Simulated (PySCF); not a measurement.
# methyl isopropyl ketone (C₅H₁₀O): NMR shifts at several levels of theory

How much do the NMR shifts of methyl isopropyl ketone (C₅H₁₀O) (`CC(=O)C(C)C`) depend on the level of theory, and what does each level cost?

Computed with PySCF 2.14.0, with density-fitted response routines of our own, on a single molecule in the gas phase. Atoms count from 0, in the outputs and in this text.

**What was measured.**

Pretsch, Buehlmann, Badertscher, Structure Determination of Organic Compounds, 4th ed. (2009) reports, for a solution: 13C shift of C3 against TMS 41.6 ppm; 13C shift of C4, C5 against TMS 18.2 ppm; 1H shift of H9 against TMS 2.58 ppm; 1H shift of H10, H11, H12, H13, H14, H15 against TMS 1.11 ppm.

The runs below are set against these values where they give the same quantity.

## (1) The molecule as given

16 atoms, charge 0, multiplicity 1; geometry from: MMFF94s.

Bonds of the start (Å): C0–C1 1.51, C1–O2 1.23, C1–C3 1.53, C3–C4 1.53, C3–C5 1.52, C0–H6 1.09, C0–H7 1.09, C0–H8 1.09, C3–H9 1.10, C4–H10 1.10, C4–H11 1.10, C4–H12 1.10, C5–H13 1.10, C5–H14 1.09, C5–H15 1.09.

## (2) Relaxing the molecule at PBE0-D3(BJ)/def2-SVP

Job settings and geometry (Å):

```
{"job": {"xc": "PBE0", "basis": "def2-SVP", "d3": "d3bj", "grid": 1, "kind": "geom"}, "charge": 0, "multiplicity": 1}
C      2.105571     0.367209     0.298098
C      0.952785    -0.423093    -0.268481
O      1.139575    -1.267435    -1.144748
C     -0.437196    -0.098285     0.270998
C     -1.395961    -1.265700     0.051118
C     -0.967071     1.169922    -0.387412
H      3.048756    -0.043210    -0.073705
H      2.102540     0.293116     1.388409
H      2.028229     1.412018    -0.010119
H     -0.344888     0.061001     1.352022
H     -1.551947    -1.462139    -1.015471
H     -2.371396    -1.057989     0.503284
H     -1.002074    -2.182797     0.502591
H     -1.023208     1.058108    -1.475947
H     -1.967903     1.414245    -0.016436
H     -0.315814     2.025030    -0.178960
```

Started as:

```bash
$ OMP_NUM_THREADS=1 python probes_run.py task.json out
```

This one command runs all jobs of the session in turn.

Standard output:

```text
step   0  E = -271.27016823  max force = 0.026388
step   1  E = -271.27200005  max force = 0.007043
step   2  E = -271.27221535  max force = 0.001747
step   3  E = -271.27222267  max force = 0.001464
step   4  E = -271.27223784  max force = 0.000632
step   5  E = -271.27224393  max force = 0.000143
optimisation converged
```

Run time: 44 s. Hardware: 1 thread, shared host.

Relaxation path:

```csv
step,energy from step 0 (eV),largest force component (eV/Å)
0,0.0000,1.3569
1,-0.0498,0.3622
2,-0.0557,0.0898
3,-0.0559,0.0753
4,-0.0563,0.0325
5,-0.0565,0.0074
```

Distances of close pairs at the start and the end, largest changes first:

```csv
bond,before (Å),after (Å),change (Å)
C1–O2,1.231,1.208,-0.023
C3–H9,1.097,1.106,+0.010
C0–H8,1.092,1.101,+0.009
C0–H7,1.093,1.101,+0.009
C3–C5,1.524,1.532,+0.008
C3–C4,1.527,1.520,-0.007
C5–H13,1.096,1.102,+0.006
C5–H14,1.095,1.100,+0.005
```

The final coordinates are the input of the step that follows.

```csv
at the end point,value
point group (found at 0.08 Å tolerance),C1
"rotational constants (GHz, main isotopes)","4.727, 3.010, 2.142"
dipole moment (D),2.74
```

## (3) Nuclear shieldings: PBE0/STO-3G

Job settings and geometry (Å):

```
{"job": {"kind": "nmr", "xc": "PBE0", "basis": "STO-3G", "pop": true}, "charge": 0, "multiplicity": 1}
C      2.086081     0.406762     0.250280
C      0.953575    -0.509611    -0.148430
O      1.156307    -1.514162    -0.787785
C     -0.454204    -0.114475     0.287650
C     -1.430892    -1.258434     0.072138
C     -0.899478     1.157402    -0.441387
H      3.037218    -0.022005    -0.088188
H      2.105181     0.544469     1.342839
H      1.956850     1.404878    -0.195592
H     -0.395101     0.122640     1.366522
H     -1.512833    -1.499806    -0.997893
H     -2.430450    -0.992851     0.447658
H     -1.096274    -2.172010     0.583564
H     -0.915125     0.994671    -1.530960
H     -1.917645     1.437326    -0.131739
H     -0.243211     2.015212    -0.233439
```

Method: GIAO PBE0/STO-3G NMR shielding, non-relativistic, gas phase.

Standard output:

```text
coarse grid: 12720 points
cycle   1  E = -267.9670617368  dE =  6.590e-01  |g| = 6.534e-01  |ddm| = 4.799e+00
cycle   2  E = -267.5885378878  dE =  3.785e-01  |g| = 1.402e+00  |ddm| = 2.277e+00
cycle   3  E = -268.1134492349  dE = -5.249e-01  |g| = 9.189e-02  |ddm| = 1.485e+00
cycle   4  E = -268.1155831324  dE = -2.134e-03  |g| = 3.842e-02  |ddm| = 1.231e-01
cycle   5  E = -268.1159887899  dE = -4.057e-04  |g| = 5.004e-03  |ddm| = 4.389e-02
cycle   6  E = -268.1159947582  dE = -5.968e-06  |g| = 1.298e-03  |ddm| = 4.665e-03
final grid: 120968 points
cycle   7  E = -268.0867943321  dE =  1.185e-05  |g| = 1.023e-02  |ddm| = 2.055e-02
cycle   8  E = -268.0867267544  dE =  6.758e-05  |g| = 1.876e-02  |ddm| = 3.125e-02
cycle   9  E = -268.0868233080  dE = -9.655e-05  |g| = 1.039e-03  |ddm| = 2.042e-02
cycle  10  E = -268.0868236331  dE = -3.250e-07  |g| = 2.703e-05  |ddm| = 1.293e-03
cycle  11  E = -268.0868236334  dE = -3.110e-10  |g| = 1.091e-05  |ddm| = 6.821e-05
converged SCF energy = -268.0868236334

GIAO shielding tensors (ppm)
atom      isotropic    diamagn.    paramagn.     s11        s22        s33       span
  0 C      208.489     245.947     -37.458    195.099    202.529    227.840     32.742
  1 C       97.240     255.990    -158.750      4.296    119.131    168.293    163.997
  2 O     -287.421     384.869    -672.290  -1046.473   -276.084    460.294   1506.767
  3 C      196.695     245.685     -48.990    184.192    194.646    211.247     27.055
  4 C      213.332     244.289     -30.957    204.477    208.143    227.377     22.900
  5 C      211.589     245.297     -33.708    199.919    207.084    227.764     27.845
  6 H       30.453      29.337       1.117     25.859     27.823     37.677     11.818
  7 H       30.702      30.583       0.119     26.094     29.308     36.704     10.611
  8 H       30.509      31.102      -0.594     25.194     30.622     35.710     10.517
  9 H       30.640      33.230      -2.590     25.870     29.027     37.022     11.152
 10 H       31.363      30.955       0.407     27.256     28.271     38.561     11.306
 11 H       31.747      30.182       1.565     26.378     29.259     39.605     13.227
 12 H       31.522      30.443       1.079     26.793     28.194     39.578     12.785
 13 H       31.943      31.681       0.261     27.387     29.204     39.238     11.851
 14 H       31.570      30.806       0.763     26.387     29.051     39.272     12.885
 15 H       31.435      32.060      -0.625     25.944     29.916     38.445     12.501
```

Run time: 3.7 s. Hardware: 1 thread, shared host.

Shifts follow as δ = σ(reference) − σ, with reference shieldings (ppm) from runs at the same level and on the same kind of geometry: 1H TMS 32.60, 13C TMS 234.7, 17O H2O 341.7. The references are single molecules in the gas phase, so shifts against H2O, NH3, PH3, H3PO4 or CFCl3 are not on the usual liquid scales and can be off by tens of ppm. Atoms listed in one row are averaged.

```csv
atoms,environment,σ (ppm),δ (ppm),measured
C1,ketone carbonyl carbon,97.2,137.4,–
C3,sp3 CH α to a carbonyl,196.7,38.0,41.6
C0,methyl carbon α to a carbonyl,208.5,26.2,–
"C4, C5",methyl carbon,212.5,22.2,18.2
"H6, H7, H8",hydrogen on a methyl carbon α to a carbonyl,30.55,2.05,–
H9,hydrogen on an sp3 CH α to a carbonyl,30.64,1.97,2.58
"H10, H11, H12, H13, H14, H15",hydrogen on a methyl carbon,31.60,1.01,1.11
O2,ketone oxygen,-287.4,629.1,–
```

Sources of the measured values: solution, not stated per compound (mostly CDCl3 or CCl4); Pretsch, Buehlmann, Badertscher, Structure Determination of Organic Compounds, 4th ed. (2009), against TMS.

The run also stored atomic charges by several schemes (e):

```csv
atoms,Mulliken,IAO,Hirshfeld,ESP fit
C0,-0.26,-0.44,-0.05,-0.54
C1,0.17,0.19,0.12,0.46
O2,-0.20,-0.18,-0.15,-0.32
C3,-0.08,-0.16,0.00,0.28
"C4, C5",-0.23,-0.39,-0.04,-0.52
```

Mayer bond orders: C0–C1 0.95, C1–O2 1.99, C1–C3 0.92, C3–C4 1.00, C3–C5 0.98.

## (4) NMR shieldings: PBE0/6-31G

Same as in step 3 but for these lines:

```diff
@@ -1,2 +1,2 @@
-{"job": {"kind": "nmr", "xc": "PBE0", "basis": "STO-3G", "pop": true}, "charge": 0, "multiplicity": 1}
+{"job": {"kind": "nmr", "xc": "PBE0", "basis": "6-31G", "pop": true}, "charge": 0, "multiplicity": 1}
 C      2.086081     0.406762     0.250280
```

Level: GIAO PBE0/6-31G NMR shielding, non-relativistic, gas phase.

Standard output:

```text
coarse grid: 12720 points
cycle   1  E = -271.2808348283  dE =  6.349e-01  |g| = 8.131e-01  |ddm| = 3.500e+00
cycle   2  E = -270.8662747545  dE =  4.146e-01  |g| = 1.646e+00  |ddm| = 3.388e+00
cycle   3  E = -271.4229938201  dE = -5.567e-01  |g| = 1.773e-01  |ddm| = 2.655e+00
cycle   4  E = -271.4307721002  dE = -7.778e-03  |g| = 4.635e-02  |ddm| = 2.249e-01
cycle   5  E = -271.4312529335  dE = -4.808e-04  |g| = 9.444e-03  |ddm| = 5.966e-02
cycle   6  E = -271.4312732268  dE = -2.029e-05  |g| = 3.030e-03  |ddm| = 1.041e-02
cycle   7  E = -271.4312751940  dE = -1.967e-06  |g| = 6.148e-04  |ddm| = 5.782e-03
final grid: 120968 points
cycle   8  E = -271.3787773491  dE = -9.189e-06  |g| = 1.073e-02  |ddm| = 2.288e-02
cycle   9  E = -271.3787233516  dE =  5.400e-05  |g| = 1.951e-02  |ddm| = 3.056e-02
cycle  10  E = -271.3788022555  dE = -7.890e-05  |g| = 2.621e-03  |ddm| = 2.185e-02
cycle  11  E = -271.3788037834  dE = -1.528e-06  |g| = 1.014e-04  |ddm| = 2.528e-03
cycle  12  E = -271.3788037857  dE = -2.327e-09  |g| = 5.843e-05  |ddm| = 2.794e-04
cycle  13  E = -271.3788037866  dE = -9.553e-10  |g| = 9.754e-06  |ddm| = 8.159e-05
converged SCF energy = -271.3788037866

GIAO shielding tensors (ppm)
atom      isotropic    diamagn.    paramagn.     s11        s22        s33       span
  0 C      170.901     252.014     -81.113    149.438    160.467    202.798     53.361
  1 C       -5.645     245.902    -251.548    -85.933    -50.021    119.018    204.952
  2 O     -334.065     395.096    -729.161   -970.495   -398.343    366.643   1337.138
  3 C      157.897     245.034     -87.138    137.567    153.347    182.775     45.207
  4 C      180.868     245.644     -64.776    170.508    176.828    195.268     24.760
  5 C      177.624     246.407     -68.783    160.450    174.663    197.759     37.309
  6 H       30.671      30.073       0.597     27.472     28.498     36.042      8.569
  7 H       30.405      29.848       0.557     26.956     29.903     34.355      7.398
  8 H       29.830      29.930      -0.099     25.480     31.047     32.964      7.484
  9 H       30.052      31.523      -1.471     26.117     29.972     34.068      7.951
 10 H       31.202      30.021       1.181     27.969     28.847     36.791      8.822
 11 H       31.908      30.143       1.766     27.751     30.123     37.851     10.100
 12 H       31.332      29.857       1.475     27.043     28.747     38.205     11.162
 13 H       31.546      30.070       1.476     28.066     29.477     37.094      9.028
 14 H       31.284      30.280       1.004     27.118     29.559     37.174     10.056
 15 H       31.099      30.361       0.738     26.557     30.153     36.587     10.031
```

It took 7 s on 1 thread, shared host.

This run: δ C1 205.2, C3 41.6, C0 28.6, C4 20.3, H9 2.56, H6 2.31 ppm (means over like atoms).

## (5) NMR shieldings: PBE0/6-31G*

Same as in step 4 but for these lines:

```diff
@@ -1,2 +1,2 @@
-{"job": {"kind": "nmr", "xc": "PBE0", "basis": "6-31G", "pop": true}, "charge": 0, "multiplicity": 1}
+{"job": {"kind": "nmr", "xc": "PBE0", "basis": "6-31G*", "pop": true}, "charge": 0, "multiplicity": 1}
 C      2.086081     0.406762     0.250280
```

With the program's defaults for keys left out, this is: GIAO PBE0/6-31G* NMR shielding, non-relativistic, gas phase.

Standard output:

```text
coarse grid: 12720 points
cycle   1  E = -271.3633142545  dE =  5.501e-01  |g| = 8.086e-01  |ddm| = 3.439e+00
cycle   2  E = -271.0121605824  dE =  3.512e-01  |g| = 1.559e+00  |ddm| = 2.434e+00
cycle   3  E = -271.4972930405  dE = -4.851e-01  |g| = 1.866e-01  |ddm| = 1.845e+00
cycle   4  E = -271.5055363250  dE = -8.243e-03  |g| = 4.880e-02  |ddm| = 2.082e-01
cycle   5  E = -271.5060790687  dE = -5.427e-04  |g| = 9.797e-03  |ddm| = 4.999e-02
cycle   6  E = -271.5060998443  dE = -2.078e-05  |g| = 3.286e-03  |ddm| = 1.086e-02
cycle   7  E = -271.5061022026  dE = -2.358e-06  |g| = 7.853e-04  |ddm| = 4.332e-03
final grid: 120968 points
cycle   8  E = -271.4526532834  dE = -1.598e-05  |g| = 1.162e-02  |ddm| = 2.424e-02
cycle   9  E = -271.4525952416  dE =  5.804e-05  |g| = 2.064e-02  |ddm| = 2.634e-02
cycle  10  E = -271.4526826005  dE = -8.736e-05  |g| = 2.747e-03  |ddm| = 1.789e-02
cycle  11  E = -271.4526842343  dE = -1.634e-06  |g| = 1.318e-04  |ddm| = 2.330e-03
cycle  12  E = -271.4526842378  dE = -3.482e-09  |g| = 6.892e-05  |ddm| = 2.385e-04
cycle  13  E = -271.4526842389  dE = -1.184e-09  |g| = 1.669e-05  |ddm| = 8.811e-05
cycle  14  E = -271.4526842390  dE = -7.685e-11  |g| = 3.315e-06  |ddm| = 2.099e-05
converged SCF energy = -271.4526842390

GIAO shielding tensors (ppm)
atom      isotropic    diamagn.    paramagn.     s11        s22        s33       span
  0 C      167.604     254.002     -86.399    146.983    158.448    197.380     50.397
  1 C       -4.387     243.976    -248.362    -79.009    -46.478    112.327    191.336
  2 O     -284.408     396.868    -681.276   -856.914   -358.817    362.507   1219.421
  3 C      154.503     246.113     -91.609    136.555    149.722    177.233     40.677
  4 C      176.134     247.367     -71.233    166.355    172.452    189.595     23.240
  5 C      173.503     248.181     -74.679    157.433    170.902    192.174     34.741
  6 H       30.287      29.287       1.000     26.937     28.821     35.104      8.167
  7 H       30.100      30.095       0.005     26.777     30.028     33.495      6.718
  8 H       29.565      30.463      -0.898     25.554     31.052     32.091      6.537
  9 H       29.501      31.516      -2.015     25.452     29.738     33.313      7.861
 10 H       30.772      30.353       0.419     27.870     28.550     35.896      8.026
 11 H       31.391      30.040       1.351     27.333     29.878     36.961      9.628
 12 H       30.802      29.905       0.897     26.880     28.400     37.125     10.244
 13 H       31.092      30.492       0.600     27.887     29.244     36.147      8.260
 14 H       30.786      30.246       0.540     26.836     29.283     36.238      9.402
 15 H       30.560      30.783      -0.223     26.204     29.686     35.790      9.586
```

Wall time 10 s (1 thread, shared host).

This run: δ C1 198.5, C3 39.6, C0 26.5, C4 19.3, H9 2.46, H6 1.98 ppm (means over like atoms).

[end of part 1 of 2]
